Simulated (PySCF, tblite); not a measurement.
# C4H8O: changes of charge, part 2 of 2

tblite 0.8.0 and PySCF 2.14.0. Atoms count from 0.

### 11 Harmonic vibrations (C4H8O+ (doublet), CC(C)C=[O+]): PBE0-D3(BJ)/def2-SVP

What the job is given:

```
{"job": {"xc": "PBE0", "basis": "def2-SVP", "d3": "d3bj", "grid": 2, "kind": "hessian"}, "charge": 1, "multiplicity": 2}
C     -0.316492     1.380203    -0.048656
C      0.081645    -0.033224    -0.428866
C     -0.824450    -1.156441     0.036979
C      1.460403    -0.279721     0.319524
O      2.446208    -0.483138    -0.292888
H     -0.534605     1.486744     1.023580
H     -1.242903     1.592091    -0.614523
H      0.419581     2.135063    -0.360817
H      0.320206    -0.116664    -1.499583
H     -0.440575    -2.155120    -0.216772
H     -1.768921    -1.031274    -0.524772
H     -1.051595    -1.101681     1.111264
H      1.426939    -0.245381     1.436772
```

The log of the run:

```text
coarse grid: 10392 points
cycle   1  E = -231.5200658308  dE =  7.613e-01  |g| = 4.800e-01  |ddm| = 2.432e+00
cycle   2  E = -231.1152126996  dE =  4.049e-01  |g| = 1.124e+00  |ddm| = 1.106e+00
cycle   3  E = -231.6224523196  dE = -5.072e-01  |g| = 1.225e-01  |ddm| = 7.796e-01
cycle   4  E = -231.6295676929  dE = -7.115e-03  |g| = 7.016e-02  |ddm| = 1.794e-01
cycle   5  E = -231.6319639239  dE = -2.396e-03  |g| = 1.596e-02  |ddm| = 6.392e-02
cycle   6  E = -231.6321384337  dE = -1.745e-04  |g| = 8.204e-03  |ddm| = 2.394e-02
cycle   7  E = -231.6321942969  dE = -5.586e-05  |g| = 2.963e-03  |ddm| = 1.378e-02
cycle   8  E = -231.6322055179  dE = -1.122e-05  |g| = 6.984e-04  |ddm| = 7.354e-03
cycle   9  E = -231.6322066885  dE = -1.171e-06  |g| = 2.658e-04  |ddm| = 2.278e-03
final grid: 99016 points
cycle  10  E = -231.6726899720  dE = -9.143e-06  |g| = 7.482e-03  |ddm| = 1.650e-02
cycle  11  E = -231.6725920291  dE =  9.794e-05  |g| = 1.708e-02  |ddm| = 1.694e-02
cycle  12  E = -231.6727148438  dE = -1.228e-04  |g| = 1.490e-03  |ddm| = 1.187e-02
cycle  13  E = -231.6727159160  dE = -1.072e-06  |g| = 2.296e-04  |ddm| = 1.274e-03
cycle  14  E = -231.6727159662  dE = -5.016e-08  |g| = 1.793e-04  |ddm| = 4.083e-04
cycle  15  E = -231.6727159973  dE = -3.110e-08  |g| = 7.386e-05  |ddm| = 3.134e-04
cycle  16  E = -231.6727160050  dE = -7.668e-09  |g| = 1.416e-05  |ddm| = 2.105e-04
cycle  17  E = -231.6727160053  dE = -3.932e-10  |g| = 8.793e-06  |ddm| = 4.470e-05
cycle  18  E = -231.6727160054  dE = -6.901e-11  |g| = 4.259e-06  |ddm| = 1.359e-05
converged SCF energy = -231.6727160054

mode    cm-1
  1      85.1
  2     219.7
  3     246.2
  4     288.4
  5     310.1
  6     351.6
  7     440.3
  8     641.1
  9     854.9
 10     884.3
 11     916.1
 12     939.5
 13     998.1
 14    1089.5
 15    1132.4
 16    1168.6
 17    1222.3
 18    1325.9
 19    1344.9
 20    1371.8
 21    1398.3
 22    1409.9
 23    1449.0
 24    1471.0
 25    1830.0
 26    2962.1
 27    3032.7
 28    3040.6
 29    3135.5
 30    3138.0
 31    3145.0
 32    3186.8
 33    3188.2
ZPE 288.407  H(298)-E 308.279  G(298)-E 209.549 kJ/mol  S 331.14 J/(mol K)
```

Run time: 7.8 min. Hardware: 1 thread of Arm Neoverse V2, shared host; peak memory 1.8 GiB.

Zero-point energy 288.41 kJ/mol (xTB gave 280.19).

### 12 Single point (C₄H₈O): wB97X-D3(BJ)/ma-def2-TZVP

Geometry: PBE0-D3(BJ)/def2-SVP, that of another charge or spin state.

Settings changed since step 11:

```diff
@@ -1,2 +1,2 @@
-{"job": {"xc": "PBE0", "basis": "def2-SVP", "d3": "d3bj", "grid": 2, "kind": "hessian"}, "charge": 1, "multiplicity": 2}
+{"job": {"kind": "sp", "xc": "wB97X", "basis": "ma-def2-TZVP", "d3": "d3bj", "grid": 2}, "charge": 0, "multiplicity": 1}
 C     -0.316492     1.380203    -0.048656
```

The log of the run:

```text
coarse grid: 10392 points
cycle   1  E = -232.5253683176  dE =  6.467e-01  |g| = 7.791e-01  |ddm| = 2.492e+00
cycle   2  E = -232.4283950952  dE =  9.697e-02  |g| = 1.138e+00  |ddm| = 1.207e+00
cycle   3  E = -232.6497428074  dE = -2.213e-01  |g| = 4.350e-02  |ddm| = 6.492e-01
cycle   4  E = -232.6502643697  dE = -5.216e-04  |g| = 2.489e-02  |ddm| = 6.116e-02
cycle   5  E = -232.6504271353  dE = -1.628e-04  |g| = 6.315e-03  |ddm| = 3.032e-02
cycle   6  E = -232.6504424854  dE = -1.535e-05  |g| = 1.748e-03  |ddm| = 1.050e-02
cycle   7  E = -232.6504441147  dE = -1.629e-06  |g| = 7.100e-04  |ddm| = 4.948e-03
final grid: 99016 points
cycle   8  E = -232.6405597373  dE = -4.110e-05  |g| = 5.017e-03  |ddm| = 4.605e-02
cycle   9  E = -232.6405579196  dE =  1.818e-06  |g| = 6.145e-03  |ddm| = 7.435e-03
cycle  10  E = -232.6405642007  dE = -6.281e-06  |g| = 4.752e-04  |ddm| = 3.311e-03
cycle  11  E = -232.6405642412  dE = -4.047e-08  |g| = 1.929e-04  |ddm| = 7.172e-04
cycle  12  E = -232.6405642504  dE = -9.244e-09  |g| = 2.275e-05  |ddm| = 2.693e-04
converged SCF energy = -232.6405642504
```

It took 12 s on 1 thread of Arm Neoverse V2, shared host; peak memory 0.79 GiB.

### 13 Single point (C₄H₈O+ (doublet), CC(C)C=[O+]): wB97X-D3(BJ)/ma-def2-TZVP

Geometry: PBE0-D3(BJ)/def2-SVP.

Settings changed since step 12:

```diff
@@ -1,2 +1,2 @@
-{"job": {"kind": "sp", "xc": "wB97X", "basis": "ma-def2-TZVP", "d3": "d3bj", "grid": 2}, "charge": 0, "multiplicity": 1}
+{"job": {"kind": "sp", "xc": "wB97X", "basis": "ma-def2-TZVP", "d3": "d3bj", "grid": 2}, "charge": 1, "multiplicity": 2}
 C     -0.316492     1.380203    -0.048656
```

The log of the run:

```text
final grid: 99016 points
cycle   1  E = -232.2457277472  dE = -1.557e-02  |g| = 3.689e-01  |ddm| = 5.090e-01
cycle   2  E = -232.2114236678  dE =  3.430e-02  |g| = 4.840e-01  |ddm| = 4.028e-01
cycle   3  E = -232.2906863782  dE = -7.926e-02  |g| = 5.889e-02  |ddm| = 2.439e-01
cycle   4  E = -232.2923297660  dE = -1.643e-03  |g| = 1.128e-02  |ddm| = 4.108e-02
cycle   5  E = -232.2925648119  dE = -2.350e-04  |g| = 6.824e-03  |ddm| = 1.926e-02
cycle   6  E = -232.2926629541  dE = -9.814e-05  |g| = 4.212e-03  |ddm| = 1.179e-02
cycle   7  E = -232.2927198423  dE = -5.689e-05  |g| = 1.481e-03  |ddm| = 1.284e-02
cycle   8  E = -232.2927291367  dE = -9.294e-06  |g| = 5.859e-04  |ddm| = 6.026e-03
cycle   9  E = -232.2927297911  dE = -6.544e-07  |g| = 2.256e-04  |ddm| = 1.406e-03
cycle  10  E = -232.2927298861  dE = -9.507e-08  |g| = 8.787e-05  |ddm| = 4.501e-04
cycle  11  E = -232.2927299048  dE = -1.861e-08  |g| = 3.034e-05  |ddm| = 2.320e-04
cycle  12  E = -232.2927299063  dE = -1.566e-09  |g| = 1.846e-05  |ddm| = 7.915e-05
converged SCF energy = -232.2927299063
```

It took 30 s on 1 thread of Arm Neoverse V2, shared host; peak memory 0.81 GiB.

### 14 Changes of charge: wB97X-D3(BJ)/ma-def2-TZVP

This step combines the energies above: geometries from PBE0-D3(BJ)/def2-SVP, zero-point and thermal terms from PBE0-D3(BJ)/def2-SVP.

What the job is given:

```
{"job": {"kind": "rx", "dirs": [1], "geom": {"xc": "PBE0", "basis": "def2-SVP", "d3": "d3bj", "grid": 1}, "hess": 1, "level": {"xc": "wB97X", "basis": "ma-def2-TZVP", "d3": "d3bj"}}, "charge": 0, "multiplicity": 1}
C     -0.332435     1.360540    -0.031404
C      0.130518    -0.045091    -0.411539
C     -0.850619    -1.114310     0.064166
C      1.489062    -0.301173     0.194021
O      2.500755    -0.494511    -0.422319
H     -0.399764     1.475491     1.062932
H     -1.330742     1.562799    -0.447653
H      0.356529     2.129309    -0.411868
H      0.262379    -0.112427    -1.503278
H     -0.538943    -2.120897    -0.252455
H     -1.854609    -0.925689    -0.344526
H     -0.935255    -1.114701     1.163377
H      1.493908    -0.295115     1.320028
```

Output (the driver's rows laid out field by field):

```text
ionisation and electron attachment, wB97X-D3(BJ)/ma-def2-TZVP // PBE0-D3(BJ)/def2-SVP

row 1
  change                  oxidation
  charge                  1
  multiplicity            2
  vertical_ev             9.8441
  vertical_s2             0.758
  formula                 C4H8O
  smiles                  CC(C)C=[O+]
  kept                    yes
  pieces                  1
  point_group             Cs
  adiabatic_electronic_ev 9.7105
  adiabatic_ev            9.6289
  free_energy_ev          9.6094
  s2                      0.758
  bonds_moved             1 3 1.509 1.588; 3 4 1.2 1.178; 0 1 1.528 1.517; 1 2 1.527 1.516
  spin_on                 4 O 0.641; 1 C 0.196; 12 H 0.103
  charge_moved            4 O 0.393; 12 H 0.172; 1 C 0.09
  vertical_back_ev        9.4651
  relaxation_parent_ev    0.2455
  relaxation_ion_ev       0.1336
  reorganisation_ev       0.3791
```

Wall time 14 min (1 thread of Arm Neoverse V2, shared host); peak memory 0.81 GiB.

Energy taken up on oxidation, or given off on reduction (eV; adiabatic with zero-point energy):

| change | product | vertical | adiabatic | free energy | reorganisation | ⟨S²⟩ |
| --- | --- | --- | --- | --- | --- | --- |
| oxidation (multiplicity 2) | CC(C)C=[O+] | 9.84 | 9.63 | 9.61 | 0.38 | 0.76 |

On oxidation to multiplicity 2 charge changes most on O4 (+0.39 e), H12 (+0.17 e), C1 (+0.09 e); the spin sits on O4 (0.64), C1 (0.20), H12 (0.10); the bond C1–C3 goes from 1.509 to 1.588 Å.

### 15 What came out

This closing draws on all 2 parts.

```
                                     quantity                                value
    strongest single infrared mode (GFN2-xTB)                1798 cm⁻¹, 304 km/mol
                 zero-point energy (GFN2-xTB)                        69.5 kcal/mol
         rotational constants (main isotopes)                 7.71, 3.74, 2.83 GHz
ionisation energy (wB97X-D3(BJ)/ma-def2-TZVP)  vertical 9.84 eV, adiabatic 9.63 eV
```

All 33 modes are real, so the xTB geometry is a minimum. The strongest single mode, at 1798 cm⁻¹, moves mainly C3 and O4. Unscaled tight-binding wavenumbers are off by several per cent, some by more. Its intensities can rank the bands wrongly. Relaxing lowered the energy by 0.033 eV in 4 steps; the close pair that moved most is C3–H12, from 1.110 to 1.126 Å (PBE0/def2-SVP). At wB97X-D3(BJ)/ma-def2-TZVP, relaxation with the zero-point term after oxidation moves the energy taken up from 9.84 eV (vertical) to 9.63 eV (adiabatic, with zero-point energy).

A measured adiabatic value is 9.6878 eV (quoted in “Conformational Structures of Neutral and Cationic Pivaldehyde Revealed by IR-Resonant VUV-MATI Mass Spectroscopy”, 2022, pmc:9735833). The calculated adiabatic value at wB97X-D3(BJ)/ma-def2-TZVP of 9.63 eV is off by -0.06 eV. 2 values of this kind are on record (9.6878 to 9.7398 eV); this one was taken as the lowest.
